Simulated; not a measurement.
According to the unnamed program at the PBE level (PAW), CeO2 in the fluorite structure (Fm-3m) relaxes to a = 5.464 Å. Ce has 8 nearest neighbours from 2.37 Å (cubic); O has 4 nearest neighbours from 2.37 Å (tetrahedral). Against the elements it lies at -3.41 eV/atom, with no fitted shifts.

It is gapped at this level: 1.89 eV (indirect). The valence maximum lies on the K–Γ line, 29 % of the way from K and the conduction minimum at L (4 equivalent valleys). Gap from PBE with spin–orbit coupling: 1.80 eV. Electrons at the band edge weigh 1.4, 11, 11 mₑ (principal values). The hole mass is 1.1, 1.4, 2.1 mₑ (principal values). The magnetic state found is non-magnetic (starting moments vanished).

An equation-of-state fit gives a bulk modulus of 174 GPa. The relaxed-ion elastic constants in GPa are C11 = 333, C12 = 94.7, C44 = 48.7. The elastic constants imply a Debye temperature near 442 K. Perturbation theory gives ε∞ = 7.86. Letting the ions move raises it to ε0 = 31.6. Born charges are Ce +5.75, O -2.88 e. The phonon dispersion is stable (no imaginary branch). Without the LO–TO term the highest mode at Γ lies at 418 cm⁻¹. Bader charges are Ce +2.30, O -1.15 e.

Measured, for comparison: a (Å) 5.391 [0 K or low temperature; 0 K; as given in arXiv:2411.06536] against 5.464; B₀ (GPa) 220 [room temperature; as given in High Pressure Brillouin Spectroscopy and X-ray Diffraction of Cerium Dioxide, PMC8269805] against 174; ε∞ 5.31 [temperature not stated; as given in Toward a consistent prediction of defect chemistry in CeO2 (PMC9835833)] against 7.86. The calculation is for a static lattice.

The cell was relaxed with PBE under the symmetry of its start. The workflow began spin-polarised and lost its moments. The 4f shell is in the valence. No Hubbard U is applied. The references are the lowest solids computed at this level, not always the standard phases (solids in place of the gases). Spin–orbit coupling is left out wherever it is not named.

Potentials: the later of the program's two PAW sets.
